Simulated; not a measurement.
# CHAlN+ (triplet): trial inputs and their diagnosis

3 inputs are run for CHAlN+ (triplet) as typed; the log has to tell whether the result can be used and what must change.

Method: the settings change from run to run; program: unnamed code, Gaussian basis.

17 further runs of the same task are left out: 3 that didn't finish, 14 set aside as unsound or not needed. Runs told in other sessions of the task aren't counted.

## (1) The geometry

The geometry is a PBE0/def2-TZVP stationary point (not a proven minimum) of the parent state, kept for this charge and spin.

4 atoms, charge 1, spin multiplicity 3.

Atoms are counted from 1 here; the program's logs count them from 0.

Bond lengths: Al1–C2 2.001 Å, C2–N3 1.208 Å, N3–H4 1.022 Å. Angles: Al1–C2–N3 172.8°, C2–N3–H4 124.4°.

## (2) Attempt 1

The input, in.yaml:

```yaml
crystal:
  periodic: [false, false, false]
  atoms:
    - {symbol: Al, position_ang: [-0.000010, -0.130819, 2.269156]}
    - {symbol: C, position_ang: [0.000100, -0.117705, 0.267760]}
    - {symbol: N, position_ang: [-0.000031, -0.260415, -0.931731]}
    - {symbol: H, position_ang: [-0.000059, 0.508939, -1.605185]}
basis:
  gaussian: {orbitals: 6-31G, fitting: {mean_field: def2-universal-jkfit}}
total_charge: 1
magnetization: {spin_polarized: false, initial_magnetization: 2}
correlation: {active_space: {window: {electrons: 4, orbitals: 4}, states: [{multiplicity: 3, weights: [1, 1]}], root: 5}}
accuracy: high
scf: {omitted_lower_state_checks: [cluster_reference]}
```

Command:

```
$ dft run in.yaml --threads 1 --pin off --events-out ev --progress --plain --max-ram 2393MiB
```

Standard output:

```text
Error: the active space averages no state 5, counted from zero
```

It took 0.03 s on 1 thread of Arm Neoverse V1, shared host.

**Diagnosis.** The run was refused. The root asked for lies beyond the states averaged. Fix: average more states or name a lower root.

## (3) Attempt 2

The input, in.yaml:

```yaml
crystal:
  periodic: [false, false, false]
  atoms:
    - {symbol: Al, position_ang: [-0.000010, -0.130819, 2.269156]}
    - {symbol: C, position_ang: [0.000100, -0.117705, 0.267760]}
    - {symbol: N, position_ang: [-0.000031, -0.260415, -0.931731]}
    - {symbol: H, position_ang: [-0.000059, 0.508939, -1.605185]}
basis:
  gaussian: {orbitals: def2-SVP}
total_charge: 1
magnetization: {spin_polarized: false, initial_magnetization: 3}
correlation: {method: ccsd, electrons: valence}
```

Launched as before.

Standard output:

```text
Error: a molecule whose nuclei and cores have a total charge of 27 cannot have a net charge of 1 together with 3 unpaired electrons
```

Run time: 0.03 s. Hardware: 1 thread of Arm Neoverse V1, shared host.

**Diagnosis.** The run was refused. The number of unpaired electrons doesn't fit the electron count. Cure: make charge and initial_magnetization agree.

## (4) Attempt 3

The input, in.yaml:

```yaml
crystal:
  periodic: [false, false, false]
  atoms:
    - {symbol: Al, position_ang: [-0.000010, -0.130819, 2.269156]}
    - {symbol: C, position_ang: [0.000100, -0.117705, 0.267760]}
    - {symbol: N, position_ang: [-0.000031, -0.260415, -0.931731]}
    - {symbol: H, position_ang: [-0.000059, 0.508939, -1.605185]}
basis:
  gaussian: {orbitals: "6-31G*"}
total_charge: 1
magnetization: {spin_polarized: false, initial_magnetization: 2}
hamiltonian: {xc: {name: B3LYP}}
correlation: {method: ccsd_t, frozen_orbitals: {Al: 0}}
output: {forces: true}
```

Same command.

Standard output:

```text
Functional definition: B3LYP
  name "B3LYP"
  cite "Stephens, Devlin, Chabalowski & Frisch, J. Phys. Chem. 98, 11623 (1994) doi:10.1021/j100096a001"
  cite "Becke, Phys. Rev. A 38, 3098 (1988) doi:10.1103/PhysRevA.38.3098"
  cite "Lee, Yang & Parr, Phys. Rev. B 37, 785 (1988) doi:10.1103/PhysRevB.37.785"
  cite "Vosko, Wilk & Nusair, Can. J. Phys. 58, 1200 (1980) doi:10.1139/p80-159"
  parameter a0 = 0.2
  parameter ax = 0.72
  parameter ac = 0.81
  exchange = (1 - a0 - ax)*slater_x + ax*b88_x + a0*exact_x
  correlation = (1 - ac)*vwn_rpa_c + ac*lyp_c
Error: "frozen_orbitals" has no count for C
```

Wall time 0.06 s (1 thread of Arm Neoverse V1, shared host).

What is wrong: The run was refused. The frozen-orbital counts are incomplete or too large. Cure: leave frozen_orbitals out, or give each element a count that its core has.

## (5) Summary

| attempt | level | ended | cause | time |
| --- | --- | --- | --- | --- |
| 1 | CASSCF(4,4)/6-31G | refused | the root asked for lies beyond the states averaged | 0.03 s |
| 2 | CCSD on ROHF/def2-SVP | refused | the number of unpaired electrons doesn't fit the electron count | 0.03 s |
| 3 | CCSD(T)/6-31G* | refused | the frozen-orbital counts are incomplete or too large | 0.06 s |

3 refused.
